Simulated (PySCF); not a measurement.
Diamond: MP2 at its full settings (a composite of correlation-consistent bases up to quadruple zeta and k meshes up to 4×4×4, with the correlation energy extrapolated in both) and at cheaper ones (one small basis, 4×4×4 k mesh unless marked, no extrapolation; the GTH rows use GTH-PADE pseudopotentials, the others all electrons), in a cell of 2 atoms.

```
level and setting                    lattice constant a (Å)  bulk modulus B0 (GPa)
-----------------------------------  ----------------------  ---------------------
MP2 (PySCF)                                           3.537                    469
MP2/6-31G* (PySCF)                                    3.554                    460
MP2/6-31G* (2×2×2 k mesh) (PySCF)                     3.624                    426
MP2/GTH-DZVP (PySCF)                                  3.541                    459
MP2/GTH-DZVP (2×2×2 k mesh) (PySCF)                   3.615                    415
MP2/GTH-SZV (PySCF)                                   3.654                    384
MP2/GTH-SZV (2×2×2 k mesh) (PySCF)                    3.719                    356
MP2/STO-3G (PySCF)                                    3.640                    453
MP2/STO-3G (2×2×2 k mesh) (PySCF)                     3.700                    428
```

Largest shifts from the full settings: lattice constant a +5.15 % (MP2/GTH-SZV (2×2×2 k mesh)), against a difference of -0.45 % of the full result from the reference 3.553 Å (measured, static lattice: zero-point anharmonic expansion removed, our sources range from 3.543 to 3.555; as tabulated in Mejia-Rodriguez and Trickey (2018), arXiv:1807.09216); bulk modulus -24 % (MP2/GTH-SZV (2×2×2 k mesh)), against a difference of +3.1 % of the full result from the reference 455 GPa (measured, 0 K value with the zero-point phonon effect removed; as tabulated in Mejia-Rodriguez and Trickey (2018), arXiv:1807.09216).

The full settings aren't shown to be converged themselves: their numerical uncertainty is at least 0.02 Å in the lattice constant and 3 % in the bulk modulus, about as large as the differences from the references, which therefore don't show a miss of MP2 itself.

Run with cheap settings on purpose, which may leave them unconverged: MP2/6-31G*, MP2/6-31G* (2×2×2 k mesh), MP2/GTH-DZVP, MP2/GTH-DZVP (2×2×2 k mesh), MP2/GTH-SZV, MP2/GTH-SZV (2×2×2 k mesh), MP2/STO-3G, MP2/STO-3G (2×2×2 k mesh).
